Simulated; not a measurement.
# Ladder of methods for the bulk modulus of zinc-blende CuI

Reference value: 36.6 GPa (measured, temperature not stated, not corrected to a static lattice; as tabulated in Gopakumar et al. (2017), arXiv:1612.07068).

```json
[
 {"level (code)": "LDA", "value (GPa)": "___", "cell (Å³/atom)": "25.18"},
 {"level (code)": "PBE", "value (GPa)": "39.0", "cell (Å³/atom)": "28.08"},
 {"level (code)": "r²SCAN", "value (GPa)": "43.8", "cell (Å³/atom)": "27.31"},
 {"level (code)": "B3LYP (VWN-RPA form)", "value (GPa)": "30.8", "cell (Å³/atom)": "30.19"},
 {"level (code)": "Hartree–Fock", "value (GPa)": "16.7", "cell (Å³/atom)": "36.56"}
]
```

**Question.** Complete the blanks.

**Answer.** 
- LDA, value (GPa): 56.8

Differences against the reference: LDA +55 %, PBE +6.6 %, r²SCAN +19.7 %, B3LYP (VWN-RPA form) -15.8 %, Hartree–Fock -54 %.

The reference's temperature isn't stated, so close values are not ranked against it. Off by more than 20 %, or 28 % on the side where a correction would as a rule narrow the miss (bounds picked here): LDA (+55 %), Hartree–Fock (-54 %).

The measured value isn't corrected to a static lattice, so vibrations enter the comparison. A static lattice is as a rule stiffer than a warm one, by over a tenth in soft solids.  Hartree–Fock leaves out electron correlation, and its cell, of the same zinc-blende phase, comes out far larger than at the other levels; the low bulk modulus goes with it. Each level is taken at its own relaxed cell. Cutoffs and k meshes differ between the levels. The program's density-functional and Hartree–Fock values are scalar-relativistic unless marked +SOC, with PAW data made under PBE.

Differences are worked out from the printed values.
